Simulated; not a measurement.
ReB2 in space group P6_3/mmc (No. 194; Re on 2c, B on 4f), plane-wave PAW PBE, all energies at zero smearing, with the estimated change up to a 700 eV cutoff added, with one set of potentials and settings (totals compare only within such a set). Cell of 6 atoms (2 Re, 4 B): -22362.411 eV.

```csv
element,reference phase,E (eV/atom)
Re,"P6_3/mmc, 2 atoms in the cell",-10868.0812
B,"R-3m, 12 atoms in the cell",-155.9161
```

Formation energy per atom, worked out: (-22362.411 − 2×(-10868.0812) − 4×(-155.9161))/6 = -0.431 eV/atom (-42 kJ per mol of atoms), at 0 K, without zero-point energy or fitted corrections.

Measured, for comparison: ΔH_f (eV/atom) -0.22 [room temperature; 298 K; as given in Amanda Wang, Ryan Kingsbury, Matthew McDermott et al., Scientific Reports (2021), doi:10.1038/s41598-021-94550-5] against -0.43. The calculation is for a static lattice.

The workflow started from an entry of the Crystallography Open Database (COD). Whether it is the stable phase at ambient conditions was not checked. Symmetry was held in the PBE relaxation; its stability against distortions is not shown here. No spin polarisation was allowed. The references are the lowest solids computed at this level, not always the standard phases. Spin–orbit coupling is left out wherever it is not named.

Potentials: the later of the program's two PAW sets.
